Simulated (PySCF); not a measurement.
# The bond of O2, level by level

One job finds the state of O2, follows it along the bond with each method and fits the curves.

Computed with PySCF 2.14.0. Level: O def2-TZVPP, no relativity.

**What was measured.**

From Huber and Herzberg, Constants of Diatomic Molecules, 1979, for the gas: bond length Re 1.20752 Å; harmonic wavenumber ωe 1580.19 cm⁻¹.

The runs below are set against these values where they give the same quantity.

## 1. The job

Settings of the job:

```yaml
atoms: O, O
charge: 0
basis: O def2-TZVPP
Hamiltonian: no relativity
basis_functions: 62
electrons_treated: 16
masses_in_u: 15.9949, 15.9949
levels: PBE0, PBE, r²SCAN, MN15, LDA, PW91, BP86, CAM-B3LYP, HF, MP2, SCS-MP2, CCSD, CCSD(T)
grid: 80 radial by 434 angular points
occupations: held fixed by the projection of orbital angular momentum
dissociation_limit: O + O, each in its ground configuration
starting_distance_in_angstrom: 1.200
values_of_2S_to_try: 0, 2, 4
```

Started as:

```sh
$ OMP_NUM_THREADS=1 python dia.py task.json out
```

The job searches for the state first and then visits each distance with every level. Its results follow level by level.

## 2. State search with unrestricted PBE0

At the starting distance of 1.200 Å the search finds these solutions (others can lie among them):

```tsv
2Ms+1	unpaired	term	E (eV)	⟨S²⟩	⟨Lz²⟩
3	π ↑↑	³Σ⁻	0.00	2.01	0.00
1	π ↑↓	not assigned	0.45	1.01	2.01
1	none	not assigned	1.78	0.00	2.00
3	π ↑↑	not assigned	6.35	2.01	2.01
3	σ ↑, π ↑	³Π	7.79	2.01	1.00
1	σ ↓, π ↑	not assigned	8.35	1.01	1.00
```

6 of 14 solutions are listed, lowest first.

A term symbol stands only where ⟨S²⟩ and ⟨Lz²⟩ are near those of a pure state; g and u labels are left off.

The most promising solutions are followed along the bond (rough minima from three points):

```tsv
2Ms+1	unpaired	R at minimum (Å)	energy at minimum (eV)
3	π ↑↑	1.20	0.00
1	π ↑↓	1.20	0.45
```

The search made 16 SCF attempts at the starting distance; with the short scans it took 12 s of wall time (1 thread, shared host).

## 3. First curve: PBE0

State followed: ³Σg⁻ (triplet), unpaired electrons π ↑↑. The scan is laid around 1.196 Å.

Output of the SCF at 1.196 Å:

```text
******** <class 'pyscf.dft.uks_symm.SymAdaptedUKS'> ********
method = SymAdaptedUKS
initial guess = minao
damping factor = 0
level_shift factor = 0
DIIS = <class 'pyscf.scf.diis.CDIIS'>
diis_start_cycle = 1
diis_space = 10
diis_damp = 0
SCF conv_tol = 1e-09
SCF conv_tol_grad = None
SCF max_cycles = 60
direct_scf = False
max_memory 2100 MB (current use 335 MB)
number electrons alpha = 9  beta = 7
XC library pyscf.dft.libxc version 7.0.0
    S. Lehtola, C. Steigemann, M. J.T. Oliveira, and M. A.L. Marques.,  SoftwareX 7, 1–5 (2018)
XC functionals = PBE0
    C. Adamo and V. Barone.,  J. Chem. Phys. 110, 6158 (1999)
    M. Ernzerhof and G. E. Scuseria.,  J. Chem. Phys. 110, 5029 (1999)
small_rho_cutoff = 0
Overwritten attributes  get_jk get_k get_occ get_hcore get_j  of <class 'pyscf.dft.uks_symm.SymAdaptedUKS'>
Set gradient conv threshold to 3.16228e-05
init E= -150.241105822552
cycle= 1 E= -150.235585136836  delta_E= 0.00552  |g|= 0.00278  |ddm|= 0.00504
cycle= 2 E= -150.235586845214  delta_E= -1.71e-06  |g|= 0.00144  |ddm|= 0.00226
cycle= 3 E= -150.23558745447  delta_E= -6.09e-07  |g|= 0.000208  |ddm|= 0.000817
cycle= 4 E= -150.235587467988  delta_E= -1.35e-08  |g|= 1.8e-05  |ddm|= 0.000129
cycle= 5 E= -150.235587468113  delta_E= -1.25e-10  |g|= 1.74e-06  |ddm|= 1.68e-05
Extra cycle  E= -150.235587468114  delta_E= -1.34e-12  |g|= 1.17e-06  |ddm|= 1.62e-06
converged SCF energy = -150.235587468114  <S^2> = 2.0095069  2S+1 = 3.0063313
```

Points of the scan, energies from the lowest:

```tsv
R (Å)	E (eV)	Mayer bond order	⟨S²⟩	HOMO (eV)	LUMO (eV)
1.0286	1.7516	1.76	2.01	-6.94	-0.82
1.0764	0.7771	1.78	2.01	-7.58	-1.43
1.1242	0.2392	1.80	2.01	-8.14	-2.00
1.1601	0.0495	1.81	2.01	-8.52	-2.38
1.1960	0.0000	1.83	2.01	-8.87	-2.75
1.2319	0.0599	1.85	2.01	-9.19	-3.08
1.2797	0.2678	1.87	2.01	-9.57	-3.49
1.3395	0.6731	1.89	2.01	-9.99	-3.94
1.4113	1.2927	1.91	2.01	-10.41	-4.42
1.5070	2.2307	1.93	2.01	-10.85	-4.95
```

Constants from the curve: Re = 1.193 Å, ωe = 1714 cm⁻¹, ωexe = 9.90 cm⁻¹, αe = 0.0137 cm⁻¹, Be = 1.482 cm⁻¹, De = 5.40 eV.

Orbitals nearest the gap at 1.196 Å:

```tsv
spin	orbital	ε (eV)	filled	made of
β	σg	-35.15	yes	s 80 %, p 19 %
β	σu	-20.96	yes	s 87 %, p 13 %
α	πu	-16.14	yes	p 99 %
α	πu	-16.14	yes	p 99 %
α	σg	-15.61	yes	p 79 %, s 20 %
β	σg	-14.50	yes	p 76 %, s 24 %
β	πu	-13.09	yes	p 98 %
β	πu	-13.09	yes	p 98 %
α	πg	-8.87	yes	p 100 %
α	πg	-8.87	yes	p 100 %
β	πg	-2.75	no	p 100 %
β	πg	-2.75	no	p 100 %
α	σu	5.12	no	diffuse, shares unclear
α	σg	8.88	no	s 98 %
```

Polarisability there: 14.0 bohr³ along the bond, 5.5 across it. Without diffuse functions these come out too small, above all across the bond.

## 4. Fields at the reference distance

Orbitals, density, ELF and potential are computed afterwards from the orbital file.

Frontier orbitals at PBE0 (alpha spin), with the share of their density that lies nearest to each atom:

```tsv
orbital	energy (eV)	lies on
HOMO-1	-8.87	O1, O2 about 50 % each
HOMO	-8.87	O1, O2 about 50 % each
LUMO	5.12	O1, O2 about 50 % each
```

ELF in a plane through or near 2 of the atoms.

Ten even steps from '0' (0.00) to '9' (0.88):
```
0000000000000000000000000000
0000000000000000000000000000
0000000000000000000000000000
0000000001100000011100000000
0000000012210000122100000000
0000001245532002355421000000
0000002467875225787642000000
0000014589998548999854100000
0000015699977777799965100000
0000015799352883429975100000
0000015799352882429975100000
0000015699987777899965100000
0000014589998548999854100000
0000002467875225787742000000
0000001245532002355421000000
0000000012210000122100000000
0000000001100000011000000000
0000000000000000000000000000
0000000000000000000000000000
0000000000000000000000000000
```
The map spans 6.4 Å across and 5.2 Å up, centred on the molecule. Atoms in the plane (x, y in Å): O1 (-0.6, 0.0), O2 (0.6, 0.0).

log10 of the density (e/Å³) in the same plane.

Values, 10 rows by 14 columns:
```
-4.0 -4.0 -4.0 -4.0 -4.0 -4.0 -4.0 -4.0 -4.0 -4.0 -4.0 -4.0 -4.0 -4.0
-4.0 -4.0 -4.0 -3.3 -2.9 -2.7 -2.7 -2.7 -2.7 -2.9 -3.2 -3.7 -4.0 -4.0
-4.0 -4.0 -3.4 -2.5 -2.1 -1.8 -1.8 -1.9 -1.8 -2.0 -2.4 -3.0 -3.7 -4.0
-4.0 -3.6 -2.7 -1.7 -1.0 -0.6 -0.6 -0.7 -0.5 -0.8 -1.4 -2.2 -3.0 -4.0
-4.0 -3.3 -2.3 -1.1 -0.1  0.6  0.6  0.3  0.7  0.2 -0.7 -1.7 -2.7 -3.6
-4.0 -3.2 -2.3 -0.9  0.1  1.0  0.9  0.6  2.5  0.4 -0.6 -1.7 -2.6 -3.6
-4.0 -3.4 -2.5 -1.3 -0.5  0.1  0.1 -0.1  0.1 -0.3 -1.0 -1.9 -2.8 -3.7
-4.0 -3.9 -3.0 -2.1 -1.5 -1.2 -1.2 -1.3 -1.2 -1.4 -1.9 -2.6 -3.3 -4.0
-4.0 -4.0 -3.6 -2.8 -2.3 -2.1 -2.1 -2.2 -2.1 -2.2 -2.6 -3.2 -3.9 -4.0
-4.0 -4.0 -4.0 -3.9 -3.5 -3.3 -3.3 -3.3 -3.3 -3.4 -3.7 -4.0 -4.0 -4.0
```
The map spans 6.4 Å across and 5.2 Å up, centred on the molecule. Atoms in the plane (x, y in Å): O1 (-0.6, 0.0), O2 (0.6, 0.0).

On the surface of density 0.002 e/bohr³ the electrostatic potential runs, from the 1st to the 99th percentile, from -0.01 to 0.47 V.

The spin density lies nearest to O1, O2 about 50 % each.

## 5. Other states along the same grid

State 2: Ms = 0 determinant of mixed spin (⟨S²⟩ = 1.01), unpaired electrons π ↑↓, an excited solution.

The SCF at the reference distance, 1.196 Å, printed:

```text
******** <class 'pyscf.dft.uks_symm.SymAdaptedUKS'> ********
method = SymAdaptedUKS
initial guess = minao
damping factor = 0
level_shift factor = 0
DIIS = <class 'pyscf.scf.diis.CDIIS'>
diis_start_cycle = 1
diis_space = 10
diis_damp = 0
SCF conv_tol = 1e-09
SCF conv_tol_grad = None
SCF max_cycles = 60
direct_scf = False
max_memory 2100 MB (current use 323 MB)
number electrons alpha = 8  beta = 8
XC library pyscf.dft.libxc version 7.0.0
    S. Lehtola, C. Steigemann, M. J.T. Oliveira, and M. A.L. Marques.,  SoftwareX 7, 1–5 (2018)
XC functionals = PBE0
    C. Adamo and V. Barone.,  J. Chem. Phys. 110, 6158 (1999)
    M. Ernzerhof and G. E. Scuseria.,  J. Chem. Phys. 110, 5029 (1999)
small_rho_cutoff = 0
Set gradient conv threshold to 3.16228e-05
init E= -150.22471213611
cycle= 1 E= -150.219148610898  delta_E= 0.00556  |g|= 0.00279  |ddm|= 0.00511
cycle= 2 E= -150.219150327148  delta_E= -1.72e-06  |g|= 0.00145  |ddm|= 0.00227
cycle= 3 E= -150.219150943968  delta_E= -6.17e-07  |g|= 0.000212  |ddm|= 0.000827
cycle= 4 E= -150.219150957917  delta_E= -1.39e-08  |g|= 1.74e-05  |ddm|= 0.000133
cycle= 5 E= -150.219150958029  delta_E= -1.12e-10  |g|= 1.36e-06  |ddm|= 1.53e-05
Extra cycle  E= -150.21915095803  delta_E= -6.82e-13  |g|= 1.03e-06  |ddm|= 1.26e-06
converged SCF energy = -150.21915095803  <S^2> = 1.0056206  2S+1 = 2.2410895
```

Re = 1.193 Å, ωe = 1708 cm⁻¹; the determinant mixes terms (⟨S²⟩ = 1.01, ⟨Lz²⟩ = 2.01), so these belong to no real state. Its minimum lies 0.45 eV above that of the lowest state.

Energy (eV) from the lowest point of the lowest state:

```tsv
R (Å)	lowest	state 2
1.029	1.752	2.199
1.076	0.777	1.226
1.124	0.239	0.688
1.160	0.049	0.498
1.196	0.000	0.447
1.232	0.060	0.506
1.280	0.268	0.711
1.339	0.673	1.113
1.411	1.293	1.728
1.507	2.231	2.659
```

## 6. PBE

Output of the SCF at 1.196 Å:

```text
******** <class 'pyscf.dft.uks_symm.SymAdaptedUKS'> ********
method = SymAdaptedUKS
initial guess = minao
damping factor = 0
level_shift factor = 0
DIIS = <class 'pyscf.scf.diis.CDIIS'>
diis_start_cycle = 1
diis_space = 10
diis_damp = 0
SCF conv_tol = 1e-09
SCF conv_tol_grad = None
SCF max_cycles = 60
direct_scf = False
max_memory 2100 MB (current use 323 MB)
number electrons alpha = 9  beta = 7
XC library pyscf.dft.libxc version 7.0.0
    S. Lehtola, C. Steigemann, M. J.T. Oliveira, and M. A.L. Marques.,  SoftwareX 7, 1–5 (2018)
XC functionals = PBE
    J. P. Perdew, K. Burke, and M. Ernzerhof.,  Phys. Rev. Lett. 77, 3865 (1996)
    J. P. Perdew, K. Burke, and M. Ernzerhof.,  Phys. Rev. Lett. 78, 1396 (1997)
    J. P. Perdew, K. Burke, and M. Ernzerhof.,  Phys. Rev. Lett. 77, 3865 (1996)
    J. P. Perdew, K. Burke, and M. Ernzerhof.,  Phys. Rev. Lett. 78, 1396 (1997)
small_rho_cutoff = 0
Set gradient conv threshold to 3.16228e-05
init E= -150.246408498435
cycle= 1 E= -150.248139848223  delta_E= -0.00173  |g|= 0.0113  |ddm|= 0.0642
cycle= 2 E= -150.248156458992  delta_E= -1.66e-05  |g|= 0.00803  |ddm|= 0.0108
cycle= 3 E= -150.248176267893  delta_E= -1.98e-05  |g|= 0.00166  |ddm|= 0.00584
cycle= 4 E= -150.248177286372  delta_E= -1.02e-06  |g|= 0.000337  |ddm|= 0.00139
cycle= 5 E= -150.248177324353  delta_E= -3.8e-08  |g|= 5.81e-05  |ddm|= 0.000198
cycle= 6 E= -150.24817732558  delta_E= -1.23e-09  |g|= 1.03e-06  |ddm|= 4.4e-05
cycle= 7 E= -150.24817732558  delta_E=    0  |g|= 3.24e-07  |ddm|= 7.74e-07
Extra cycle  E= -150.24817732558  delta_E= -2.27e-13  |g|= 1.13e-06  |ddm|= 5.61e-07
converged SCF energy = -150.24817732558  <S^2> = 2.0042309  2S+1 = 3.0028193
```

Re = 1.219 Å, ωe = 1556 cm⁻¹, ωexe = 10.0 cm⁻¹, αe = 0.0145 cm⁻¹, Be = 1.419 cm⁻¹, De = 6.25 eV. 7.6 s of CPU time for 12 points, integrals apart.

## 7. r²SCAN (meta-GGA)

Log of the SCF at 1.196 Å:

```text
******** <class 'pyscf.dft.uks_symm.SymAdaptedUKS'> ********
method = SymAdaptedUKS
initial guess = minao
damping factor = 0
level_shift factor = 0
DIIS = <class 'pyscf.scf.diis.CDIIS'>
diis_start_cycle = 1
diis_space = 10
diis_damp = 0
SCF conv_tol = 1e-09
SCF conv_tol_grad = None
SCF max_cycles = 60
direct_scf = False
max_memory 2100 MB (current use 323 MB)
number electrons alpha = 9  beta = 7
XC library pyscf.dft.libxc version 7.0.0
    S. Lehtola, C. Steigemann, M. J.T. Oliveira, and M. A.L. Marques.,  SoftwareX 7, 1–5 (2018)
XC functionals = R2SCAN
    J. W. Furness, A. D. Kaplan, J. Ning, J. P. Perdew, and J. Sun.,  J. Phys. Chem. Lett. 11, 8208-8215 (2020)
    J. W. Furness, A. D. Kaplan, J. Ning, J. P. Perdew, and J. Sun.,  J. Phys. Chem. Lett. 11, 9248-9248 (2020)
    J. W. Furness, A. D. Kaplan, J. Ning, J. P. Perdew, and J. Sun.,  J. Phys. Chem. Lett. 11, 8208-8215 (2020)
    J. W. Furness, A. D. Kaplan, J. Ning, J. P. Perdew, and J. Sun.,  J. Phys. Chem. Lett. 11, 9248-9248 (2020)
small_rho_cutoff = 0
Set gradient conv threshold to 3.16228e-05
init E= -150.323465945121
cycle= 1 E= -150.323928619919  delta_E= -0.000463  |g|= 0.00895  |ddm|= 0.0579
cycle= 2 E= -150.323936251757  delta_E= -7.63e-06  |g|= 0.00728  |ddm|= 0.0091
cycle= 3 E= -150.323953275117  delta_E= -1.7e-05  |g|= 0.000456  |ddm|= 0.00441
cycle= 4 E= -150.323953348402  delta_E= -7.33e-08  |g|= 0.000141  |ddm|= 0.000295
cycle= 5 E= -150.323953354947  delta_E= -6.55e-09  |g|= 1.1e-05  |ddm|= 9.63e-05
cycle= 6 E= -150.323953355025  delta_E= -7.79e-11  |g|= 1.29e-06  |ddm|= 1.49e-05
Extra cycle  E= -150.323953355027  delta_E= -2.05e-12  |g|= 4.67e-07  |ddm|= 2.56e-06
converged SCF energy = -150.323953355027  <S^2> = 2.0097236  2S+1 = 3.0064754
```

Re = 1.207 Å, ωe = 1624 cm⁻¹, ωexe = 9.96 cm⁻¹, αe = 0.0142 cm⁻¹, Be = 1.448 cm⁻¹, De = 5.63 eV. 12 s of CPU time for 12 points, integrals apart.

## 8. MN15

Log of the SCF at 1.196 Å:

```text
******** <class 'pyscf.dft.uks_symm.SymAdaptedUKS'> ********
method = SymAdaptedUKS
initial guess = minao
damping factor = 0
level_shift factor = 0
DIIS = <class 'pyscf.scf.diis.CDIIS'>
diis_start_cycle = 1
diis_space = 10
diis_damp = 0
SCF conv_tol = 1e-09
SCF conv_tol_grad = None
SCF max_cycles = 60
direct_scf = False
max_memory 2100 MB (current use 334 MB)
number electrons alpha = 9  beta = 7
XC library pyscf.dft.libxc version 7.0.0
    S. Lehtola, C. Steigemann, M. J.T. Oliveira, and M. A.L. Marques.,  SoftwareX 7, 1–5 (2018)
XC functionals = MN15
    H. S. Yu, X. He, S. L. Li, and D. G. Truhlar.,  Chem. Sci. 7, 5032-5051 (2016)
    H. S. Yu, X. He, S. L. Li, and D. G. Truhlar.,  Chem. Sci. 7, 5032-5051 (2016)
small_rho_cutoff = 0
Set gradient conv threshold to 3.16228e-05
init E= -150.229509344988
cycle= 1 E= -150.23482812635  delta_E= -0.00532  |g|= 0.0205  |ddm|= 0.111
cycle= 2 E= -150.234912648449  delta_E= -8.45e-05  |g|= 0.0104  |ddm|= 0.0171
cycle= 3 E= -150.234945314913  delta_E= -3.27e-05  |g|= 0.00255  |ddm|= 0.00685
cycle= 4 E= -150.23494735225  delta_E= -2.04e-06  |g|= 0.000235  |ddm|= 0.00149
cycle= 5 E= -150.234947382412  delta_E= -3.02e-08  |g|= 5.49e-05  |ddm|= 0.000251
cycle= 6 E= -150.234947383426  delta_E= -1.01e-09  |g|= 6.08e-06  |ddm|= 4.47e-05
cycle= 7 E= -150.234947383454  delta_E= -2.73e-11  |g|= 6.21e-07  |ddm|= 9.22e-06
Extra cycle  E= -150.234947383454  delta_E= -5.68e-14  |g|= 1.65e-07  |ddm|= 6.76e-07
converged SCF energy = -150.234947383454  <S^2> = 2.005112  2S+1 = 3.003406
```

Re = 1.195 Å, ωe = 1732 cm⁻¹, ωexe = 9.78 cm⁻¹, αe = 0.0132 cm⁻¹, Be = 1.476 cm⁻¹, De = 5.29 eV.

## 9. LDA

The SCF at the reference distance, 1.196 Å, printed:

```text
******** <class 'pyscf.dft.uks_symm.SymAdaptedUKS'> ********
method = SymAdaptedUKS
initial guess = minao
damping factor = 0
level_shift factor = 0
DIIS = <class 'pyscf.scf.diis.CDIIS'>
diis_start_cycle = 1
diis_space = 10
diis_damp = 0
SCF conv_tol = 1e-09
SCF conv_tol_grad = None
SCF max_cycles = 60
direct_scf = False
max_memory 2100 MB (current use 334 MB)
number electrons alpha = 9  beta = 7
XC library pyscf.dft.libxc version 7.0.0
    S. Lehtola, C. Steigemann, M. J.T. Oliveira, and M. A.L. Marques.,  SoftwareX 7, 1–5 (2018)
XC functionals = LDA,VWN
    P. A. M. Dirac.,  Math. Proc. Cambridge Philos. Soc. 26, 376 (1930)
    F. Bloch.,  Z. Phys. 57, 545 (1929)
    S. H. Vosko, L. Wilk, and M. Nusair.,  Can. J. Phys. 58, 1200 (1980)
small_rho_cutoff = 0
Set gradient conv threshold to 3.16228e-05
init E= -149.322934207912
cycle= 1 E= -149.329808640157  delta_E= -0.00687  |g|= 0.0276  |ddm|= 0.114
cycle= 2 E= -149.329829251429  delta_E= -2.06e-05  |g|= 0.0122  |ddm|= 0.0157
cycle= 3 E= -149.32986348532  delta_E= -3.42e-05  |g|= 0.00634  |ddm|= 0.0114
cycle= 4 E= -149.32987690603  delta_E= -1.34e-05  |g|= 0.000106  |ddm|= 0.0038
cycle= 5 E= -149.329876910074  delta_E= -4.04e-09  |g|= 4.89e-05  |ddm|= 0.000109
cycle= 6 E= -149.329876910811  delta_E= -7.37e-10  |g|= 1.61e-06  |ddm|= 3.28e-05
Extra cycle  E= -149.329876910812  delta_E= -7.96e-13  |g|= 9.12e-07  |ddm|= 1.79e-06
converged SCF energy = -149.329876910812  <S^2> = 2.0035433  2S+1 = 3.0023613
```

Re = 1.204 Å, ωe = 1622 cm⁻¹, ωexe = 10.2 cm⁻¹, αe = 0.0145 cm⁻¹, Be = 1.454 cm⁻¹, De = 7.59 eV. 5.5 s of CPU time for 12 points, integrals apart.

## 10. PW91 (GGA)

Log of the SCF at 1.196 Å:

```text
******** <class 'pyscf.dft.uks_symm.SymAdaptedUKS'> ********
method = SymAdaptedUKS
initial guess = minao
damping factor = 0
level_shift factor = 0
DIIS = <class 'pyscf.scf.diis.CDIIS'>
diis_start_cycle = 1
diis_space = 10
diis_damp = 0
SCF conv_tol = 1e-09
SCF conv_tol_grad = None
SCF max_cycles = 60
direct_scf = False
max_memory 2100 MB (current use 334 MB)
number electrons alpha = 9  beta = 7
XC library pyscf.dft.libxc version 7.0.0
    S. Lehtola, C. Steigemann, M. J.T. Oliveira, and M. A.L. Marques.,  SoftwareX 7, 1–5 (2018)
XC functionals = PW91,PW91
    J. P. Perdew. In P. Ziesche and H. Eschrig, editors, Proceedings of the 75. WE-Heraeus-Seminar and 21st Annual International Symposium on Electronic Structure of Solids, 11. Berlin, 1991. Akademie Verlag.
    J. P. Perdew, J. A. Chevary, S. H. Vosko, K. A. Jackson, M. R. Pederson, D. J. Singh, and C. Fiolhais.,  Phys. Rev. B 46, 6671 (1992)
    J. P. Perdew, J. A. Chevary, S. H. Vosko, K. A. Jackson, M. R. Pederson, D. J. Singh, and C. Fiolhais.,  Phys. Rev. B 48, 4978 (1993)
    J. P. Perdew. In P. Ziesche and H. Eschrig, editors, Proceedings of the 75. WE-Heraeus-Seminar and 21st Annual International Symposium on Electronic Structure of Solids, 11. Berlin, 1991. Akademie Verlag.
    J. P. Perdew, J. A. Chevary, S. H. Vosko, K. A. Jackson, M. R. Pederson, D. J. Singh, and C. Fiolhais.,  Phys. Rev. B 46, 6671 (1992)
    J. P. Perdew, J. A. Chevary, S. H. Vosko, K. A. Jackson, M. R. Pederson, D. J. Singh, and C. Fiolhais.,  Phys. Rev. B 48, 4978 (1993)
small_rho_cutoff = 0
Set gradient conv threshold to 3.16228e-05
init E= -150.352641246679
cycle= 1 E= -150.354626836941  delta_E= -0.00199  |g|= 0.0206  |ddm|= 0.0648
cycle= 2 E= -150.354640176495  delta_E= -1.33e-05  |g|= 0.0178  |ddm|= 0.0219
cycle= 3 E= -150.354743229861  delta_E= -0.000103  |g|= 0.00188  |ddm|= 0.012
cycle= 4 E= -150.354744546501  delta_E= -1.32e-06  |g|= 0.00038  |ddm|= 0.00149
cycle= 5 E= -150.354744592108  delta_E= -4.56e-08  |g|= 7.04e-05  |ddm|= 0.000248
cycle= 6 E= -150.354744594022  delta_E= -1.91e-09  |g|= 1.06e-06  |ddm|= 5.22e-05
cycle= 7 E= -150.354744594022  delta_E=    0  |g|= 3.26e-07  |ddm|= 8.64e-07
Extra cycle  E= -150.354744594021  delta_E= 2.56e-13  |g|= 1.14e-06  |ddm|= 5.63e-07
converged SCF energy = -150.354744594021  <S^2> = 2.0042898  2S+1 = 3.0028585
```

Re = 1.218 Å, ωe = 1554 cm⁻¹, ωexe = 10.0 cm⁻¹, αe = 0.0145 cm⁻¹, Be = 1.420 cm⁻¹, De = 6.23 eV.

## 11. BP86 (GGA)

Log of the SCF at 1.196 Å:

```text
******** <class 'pyscf.dft.uks_symm.SymAdaptedUKS'> ********
method = SymAdaptedUKS
initial guess = minao
damping factor = 0
level_shift factor = 0
DIIS = <class 'pyscf.scf.diis.CDIIS'>
diis_start_cycle = 1
diis_space = 10
diis_damp = 0
SCF conv_tol = 1e-09
SCF conv_tol_grad = None
SCF max_cycles = 60
direct_scf = False
max_memory 2100 MB (current use 334 MB)
number electrons alpha = 9  beta = 7
XC library pyscf.dft.libxc version 7.0.0
    S. Lehtola, C. Steigemann, M. J.T. Oliveira, and M. A.L. Marques.,  SoftwareX 7, 1–5 (2018)
XC functionals = B88,P86
    A. D. Becke.,  Phys. Rev. A 38, 3098 (1988)
    J. P. Perdew.,  Phys. Rev. B 33, 8822 (1986)
small_rho_cutoff = 0
Set gradient conv threshold to 3.16228e-05
init E= -150.396217116671
cycle= 1 E= -150.398054481455  delta_E= -0.00184  |g|= 0.0147  |ddm|= 0.0712
cycle= 2 E= -150.39807341399  delta_E= -1.89e-05  |g|= 0.011  |ddm|= 0.0147
cycle= 3 E= -150.398110366346  delta_E= -3.7e-05  |g|= 0.00184  |ddm|= 0.00762
cycle= 4 E= -150.398111583887  delta_E= -1.22e-06  |g|= 0.000365  |ddm|= 0.00143
cycle= 5 E= -150.398111627834  delta_E= -4.39e-08  |g|= 5.97e-05  |ddm|= 0.000232
cycle= 6 E= -150.398111629106  delta_E= -1.27e-09  |g|= 1.09e-06  |ddm|= 4.34e-05
cycle= 7 E= -150.398111629106  delta_E=    0  |g|= 3.61e-07  |ddm|= 8.64e-07
Extra cycle  E= -150.398111629106  delta_E= 1.71e-13  |g|= 1.25e-06  |ddm|= 6.29e-07
converged SCF energy = -150.398111629106  <S^2> = 2.0042017  2S+1 = 3.0027998
```

Re = 1.221 Å, ωe = 1542 cm⁻¹, ωexe = 9.90 cm⁻¹, αe = 0.0145 cm⁻¹, Be = 1.413 cm⁻¹, De = 6.17 eV.

## 12. CAM-B3LYP (range-separated hybrid)

The SCF at the reference distance, 1.196 Å, printed:

```text
******** <class 'pyscf.dft.uks_symm.SymAdaptedUKS'> ********
method = SymAdaptedUKS
initial guess = minao
damping factor = 0
level_shift factor = 0
DIIS = <class 'pyscf.scf.diis.CDIIS'>
diis_start_cycle = 1
diis_space = 10
diis_damp = 0
SCF conv_tol = 1e-09
SCF conv_tol_grad = None
SCF max_cycles = 60
direct_scf = False
max_memory 2100 MB (current use 335 MB)
number electrons alpha = 9  beta = 7
XC library pyscf.dft.libxc version 7.0.0
    S. Lehtola, C. Steigemann, M. J.T. Oliveira, and M. A.L. Marques.,  SoftwareX 7, 1–5 (2018)
XC functionals = CAMB3LYP
    T. Yanai, D. P. Tew, and N. C. Handy.,  Chem. Phys. Lett. 393, 51 (2004)
small_rho_cutoff = 0
Set gradient conv threshold to 3.16228e-05
init E= -150.343806742884
cycle= 1 E= -150.344967141798  delta_E= -0.00116  |g|= 0.00804  |ddm|= 0.066
cycle= 2 E= -150.344981574515  delta_E= -1.44e-05  |g|= 0.00414  |ddm|= 0.00761
cycle= 3 E= -150.344986442897  delta_E= -4.87e-06  |g|= 0.000597  |ddm|= 0.00254
cycle= 4 E= -150.344986571872  delta_E= -1.29e-07  |g|= 0.00013  |ddm|= 0.00044
cycle= 5 E= -150.344986579545  delta_E= -7.67e-09  |g|= 2e-05  |ddm|= 0.000121
cycle= 6 E= -150.344986579878  delta_E= -3.33e-10  |g|= 2.42e-06  |ddm|= 3.5e-05
Extra cycle  E= -150.344986579883  delta_E= -4.92e-12  |g|= 8.8e-07  |ddm|= 3.29e-06
converged SCF energy = -150.344986579883  <S^2> = 2.0092094  2S+1 = 3.0061333
```

Re = 1.195 Å, ωe = 1704 cm⁻¹, ωexe = 9.52 cm⁻¹, αe = 0.0135 cm⁻¹, Be = 1.476 cm⁻¹, De = 5.40 eV. 13 s of CPU time for 12 points, integrals apart.

[end of part 1 of 2]
